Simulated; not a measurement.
# Si₂ (singlet): one geometry, many settings at distance Si1–Si2 = 3.220 Å

What do other methods and options give for Si₂ (singlet) at this geometry, and how long do they take?

Method: the settings change from run to run; program: unnamed code, Gaussian basis.

25 further runs of the same task are left out: 1 for a known fault of the program, 16 that didn't finish, 8 set aside as unsound or not needed.

**1. The geometry**

The geometry derives from a PBE0/def2-TZVP stationary point (not a proven minimum). One bond is set to the value named and the two fragments are kept rigid.

2 atoms, charge 0, spin multiplicity 1.

Atoms are counted from 1 here; the program's logs count them from 0.

No contacts short enough for the rule that draws bonds.

**2. CCSDT on UHF/cc-pVDZ**

Contents of in.yaml:

```yaml
crystal:
  periodic: [false, false, false]
  atoms:
    - {symbol: Si, position_ang: [0.000000, 0.000000, 0.000000]}
    - {symbol: Si, position_ang: [0.000000, 0.000000, 3.220000]}
basis:
  gaussian: {orbitals: cc-pVDZ}
magnetization: {spin_polarized: true, initial_magnetization: 0}
correlation: {method: ccsdt, electrons: outside_noble_gas}
scf: {lower_state_search: off}
```

Started as:

```console
$ dft run in.yaml --threads 1 --pin off --events-out ev --progress --plain --max-ram 2393MiB
```

Standard output, shortened:

```text
Functional definition: HF
  name "HF"
  cite "Fock, Z. Phys. 61, 126 (1930) doi:10.1007/BF01340294"
  parent pbe
[...]
660 factors; integrals over basis functions are off by at most 5.0e-8 eV
[...]
mean field -15717.77929332 eV, -577.6177351360 hartree, gradient 2.2e-6 eV, S^2 0.000000; 0 other end points of the search recorded, 0 dependent functions left out
10 core orbitals not correlated: weight in the atoms' cores, before any rotation towards them, 1.000 or more for the frozen orbitals, at most 0.000 for the correlated occupied ones
reference -15717.77929332 eV, -577.6177351360 hartree; 4, 4 occupied and 22, 22 virtual orbitals, 660 factors
second order -5.06105202 eV of doubles, -0.00000000 eV of singles
cycle   1  -5.09437364 eV  change   -8.6e-1 eV  update   1.4e-1
[...]
cycle  41  -6.51035776 eV  change    2.5e-7 eV  update   3.0e-7
WARN: these amplitudes may be one of several solutions (largest doubles amplitude 0.52, level shift 2.29 eV)
Total energy: -15724.28965108 eV, -577.8569863708 hartree
Checks for a lower state left out: stability, starts, cluster_reference, orbital_swaps, neighbouring_geometries, increment
```

It took 4.5 s on 1 thread of Arm Neoverse V1, shared host.

From the report: ⟨S²⟩ of the determinant 0.000 (pure singlet: 0.00); correlation -6.5104 eV; T1 0.033; largest double amplitude 0.52. The report flags that the cluster equations may have other roots.

**3. CCSDT on RHF/cc-pVDZ**

Edit in.yaml of step 2 so:

```diff
@@ -7,4 +7,3 @@
   gaussian: {orbitals: cc-pVDZ}
-magnetization: {spin_polarized: true, initial_magnetization: 0}
+magnetization: {spin_polarized: false}
 correlation: {method: ccsdt, electrons: outside_noble_gas}
-scf: {lower_state_search: off}
```

Launched as before.

Standard output, shortened:

```text
Functional definition: HF
  name "HF"
  cite "Fock, Z. Phys. 61, 126 (1930) doi:10.1007/BF01340294"
  parent pbe
[...]
660 factors; integrals over basis functions are off by at most 5.0e-8 eV
[...]
mean field -15717.81372769 eV, -577.6190005758 hartree, gradient 4.6e-6 eV, S^2 0.000000; 16 other end points of the search recorded, 0 dependent functions left out; unrestricted orbitals would lower it
[...]
determinant -15717.81372769 eV, -577.6190005758 hartree, with singles and doubles -15723.67362192 eV, -577.8343477168 hartree
determinant -15717.77929332 eV, -577.6177351360 hartree, with singles and doubles -15723.66140997 eV, -577.8338989360 hartree
determinant -15716.13207258 eV, -577.5572008905 hartree, with singles and doubles -15720.61715917 eV, -577.7220247824 hartree
determinant -15715.79827992 eV, -577.5449342362 hartree, with singles and doubles -15722.62063314 eV, -577.7956510927 hartree
[...]
determinant -15714.66189187 eV, -577.5031727460 hartree, with singles and doubles -15719.17973497 eV, -577.6692004175 hartree
determinant -15717.81372769 eV, -577.6190005758 hartree, with singles and doubles -15723.65917628 eV, -577.8338168495 hartree
determinant -15717.77929332 eV, -577.6177351360 hartree, with singles and doubles -15723.67268205 eV, -577.8343131772 hartree
[...]
unrestricted determinant -15720.23403512 eV, -577.7079452335 hartree, S^2 1.9369
10 core orbitals not correlated: weight in the atoms' cores, before any rotation towards them, 1.000 or more for the frozen orbitals, at most 0.000 for the correlated occupied ones
reference -15717.77929332 eV, -577.6177351360 hartree; 4, 4 occupied and 22, 22 virtual orbitals, 660 factors
second order -5.06105192 eV of doubles, -0.00000000 eV of singles
cycle   1  -5.09437356 eV  change   -8.6e-1 eV  update   1.4e-1
[...]
cycle  42  -6.51035724 eV  change  -8.2e-10 eV  update   1.5e-7
WARN: these amplitudes may be one of several solutions (largest doubles amplitude 0.52, level shift 2.29 eV)
Total energy: -15724.28965056 eV, -577.8569863518 hartree
```

It took 7.5 s on 1 thread of Arm Neoverse V1, shared host.

From the report: correlation -6.5104 eV; T1 0.033; largest double amplitude 0.52. The report flags that the cluster equations may have other roots.

**4. NEVPT2(2,6)/6-31G**

Contents of in.yaml:

```yaml
crystal:
  periodic: [false, false, false]
  atoms:
    - {symbol: Si, position_ang: [0.000000, 0.000000, 0.000000]}
    - {symbol: Si, position_ang: [0.000000, 0.000000, 3.220000]}
basis:
  gaussian: {orbitals: 6-31G}
correlation: {method: sc_nevpt2, electrons: outside_noble_gas, active_space: {window: {electrons: 2, orbitals: 6}}}
```

Same command.

Standard output, shortened:

```text
Functional definition: HF
  name "HF"
  cite "Fock, Z. Phys. 61, 126 (1930) doi:10.1007/BF01340294"
  parent pbe
[...]
280 factors; integrals over basis functions are off by at most 1.2e-4 eV
[...]
mean field -15716.65169616 eV, -577.5762967047 hartree, gradient 2.4e-6 eV, S^2 0.000000; 11 other end points of the search recorded, 0 dependent functions left out; unrestricted orbitals would lower it
reference -15716.57974918 eV, -577.5736527020 hartree; 14, 14 occupied and 12, 12 virtual orbitals, 280 factors
state -15718.37381050 eV, -577.6395832393 hartree
state -15718.37381050 eV, -577.6395832393 hartree; corrected -15719.93276884 eV, -577.6968739018 hartree
WARN: 2 active orbitals are nearly empty or full. The corrections depend on them more than the energy does, and are more stable in an active space without them
Total energy: -15719.93276884 eV, -577.6968739018 hartree
```

It took 1.6 s on 1 thread of Arm Neoverse V1, shared host.

From the report: 10 determinants; active occupations 0.72, 0.72, 0.28, 0.28, 0.00, 0.00. The report marks this result as in doubt.

**5. CCSD on UHF/6-31G***

Contents of in.yaml:

```yaml
crystal:
  periodic: [false, false, false]
  atoms:
    - {symbol: Si, position_ang: [0.000000, 0.000000, 0.000000]}
    - {symbol: Si, position_ang: [0.000000, 0.000000, 3.220000]}
basis:
  gaussian: {orbitals: "6-31G*"}
magnetization: {spin_polarized: true, initial_magnetization: 0}
hamiltonian: {pseudopotentials: {relativity: scalar}}
correlation: {method: ccsd, electrons: valence}
```

Launched as before.

Standard output, shortened:

```text
Functional definition: HF
  name "HF"
  cite "Fock, Z. Phys. 61, 126 (1930) doi:10.1007/BF01340294"
  parent pbe
[...]
332 factors; integrals over basis functions are off by at most 1.3e-4 eV
[...]
mean field -15748.85750280 eV, -578.7598382689 hartree, gradient 8.1e-8 eV, S^2 1.921446; 54 other end points of the search recorded, 0 dependent functions left out
determinant -15748.85750280 eV, -578.7598382689 hartree, with singles and doubles -15752.18458641 eV, -578.8821063364 hartree
determinant -15748.84874078 eV, -578.7595162705 hartree, with singles and doubles -15752.08031562 eV, -578.8782744554 hartree
determinant -15748.79341203 eV, -578.7574829765 hartree, with singles and doubles -15752.30267633 eV, -578.8864460609 hartree
determinant -15748.72358989 eV, -578.7549170601 hartree, with singles and doubles -15752.22361847 eV, -578.8835407383 hartree
[...]
determinant -15748.22121911 eV, -578.7364552745 hartree, with singles and doubles -15752.10980753 eV, -578.8793582633 hartree
determinant -15747.40107295 eV, -578.7063154592 hartree, with singles and doubles -15752.05433711 eV, -578.8773197629 hartree
determinant -15747.03003959 eV, -578.6926802345 hartree, with singles and doubles -15752.00104161 eV, -578.8753611893 hartree
determinant -15746.46619001 eV, -578.6719591446 hartree, with singles and doubles -15751.93269775 eV, -578.8728495989 hartree
10 core orbitals not correlated: weight in the atoms' cores, before any rotation towards them, 1.000 or more for the frozen orbitals, at most 0.000 for the correlated occupied ones
reference -15748.24044088 eV, -578.7371616617 hartree; 4, 4 occupied and 24, 24 virtual orbitals, 332 factors
second order -2.76765110 eV of doubles, -0.00000000 eV of singles
cycle   1  -4.02463438 eV  change    9.9e-6 eV  update   1.9e-5
[...]
cycle   4  -4.02464423 eV  change   -3.8e-6 eV  update   3.1e-6
Total energy: -15752.26508512 eV, -578.8850646092 hartree
Relativity: scalar
```

Wall time 20 s (1 thread of Arm Neoverse V1, shared host).

From the report: ⟨S²⟩ of the determinant 1.073 (pure singlet: 0.00); correlation -4.0246 eV; T1 0.084; largest double amplitude 0.24. The determinant is far from a pure spin state, so its energy mixes those of several spin states (harmless only where they are near-degenerate, as at dissociation).

**6. BCCD on UHF/aug-cc-pVDZ**

Contents of in.yaml:

```yaml
crystal:
  periodic: [false, false, false]
  atoms:
    - {symbol: Si, position_ang: [0.000000, 0.000000, 0.000000]}
    - {symbol: Si, position_ang: [0.000000, 0.000000, 3.220000]}
basis:
  gaussian: {orbitals: aug-cc-pVDZ}
magnetization: {spin_polarized: true, initial_magnetization: 0}
correlation: {method: bccd, electrons: outside_noble_gas}
output: {forces: true}
```

The command is unchanged.

Standard output, shortened:

```text
Functional definition: HF
  name "HF"
  cite "Fock, Z. Phys. 61, 126 (1930) doi:10.1007/BF01340294"
  parent pbe
[...]
560 factors; integrals over basis functions are off by at most 6.3e-4 eV
[...]
mean field -15720.29026830 eV, -577.7100117647 hartree, gradient 1.8e-6 eV, S^2 1.941591; 42 other end points of the search recorded, 0 dependent functions left out
determinant -15720.29026830 eV, -577.7100117647 hartree, with singles and doubles -15724.17291679 eV, -577.8526964647 hartree
determinant -15720.26279256 eV, -577.7090020498 hartree, with singles and doubles -15724.04742610 eV, -577.8480847671 hartree
determinant -15720.12602943 eV, -577.7039760975 hartree, with singles and doubles -15724.21621532 eV, -577.8542876565 hartree
determinant -15719.96023987 eV, -577.6978834434 hartree, with singles and doubles -15723.72347263 eV, -577.8361796967 hartree
[...]
determinant -15718.61095907 eV, -577.6482982885 hartree, with singles and doubles -15724.00590425 eV, -577.8465588672 hartree
10 core orbitals not correlated: weight in the atoms' cores, before any rotation towards them, 1.000 or more for the frozen orbitals, at most 0.000 for the correlated occupied ones
reference -15720.12602944 eV, -577.7039760978 hartree; 4, 4 occupied and 40, 40 virtual orbitals, 560 factors
second order -2.85664929 eV of doubles, -0.00000000 eV of singles
cycle   1  -4.11159850 eV  change   -2.0e-2 eV  update   3.6e-2
[...]
cycle  21  -4.07689269 eV  change    5.0e-7 eV  update   6.6e-7
WARN: the results are in doubt because among natural orbitals full CI differs from the method by -0.093 eV
[...]
Total energy: -15724.20292213 eV, -577.8537991406 hartree
Atom 0 at     0.000000     0.000000     0.000000 Å, force     0.000000     0.000000     1.210847 eV/Å
Atom 1 at     0.000000     0.000000     3.220000 Å, force     0.000000    -0.000000    -1.210847 eV/Å
Dipole moment:     0.000000    -0.000000    -0.000000 e Å
In doubt: among natural orbitals full CI differs from the method by -0.093 eV
```

It took 48 s on 1 thread of Arm Neoverse V1, shared host.

From the report: ⟨S²⟩ of the determinant 1.592 (pure singlet: 0.00); correlation -4.0769 eV; largest double amplitude 0.08. The determinant is far from a pure spin state, so its energy mixes those of several spin states (harmless only where they are near-degenerate, as at dissociation). Mind the lines of doubt at the end of the log.

**7. All runs side by side**

 † marks a result that the program doubts.

```tsv
level	correlated	functions	energy (eV)	time
CCSDT on UHF/cc-pVDZ †	outside noble gas	36	-15724.2897	4.5 s
CCSDT on RHF/cc-pVDZ †	outside noble gas	36	-15724.2897	7.5 s
NEVPT2(2,6)/6-31G †	outside noble gas	26	-15719.9328	1.6 s
CCSD on UHF/6-31G* (relativity set)	valence	38	-15752.2651	20 s
BCCD on UHF/aug-cc-pVDZ †	outside noble gas	54	-15724.2029	48 s
```

**8. Summary of results**

| quantity | value |
| --- | --- |
| runs | 5 |
| quickest | NEVPT2(2,6)/6-31G †, 1.6 s |
| slowest | BCCD on UHF/aug-cc-pVDZ †, 48 s |

What this shows: Total energies in different bases, with other cores or another treatment of relativity can't be set against each other. BCCD on UHF/aug-cc-pVDZ † took 29 times as long as NEVPT2(2,6)/6-31G †; the jobs differ in more than the method.
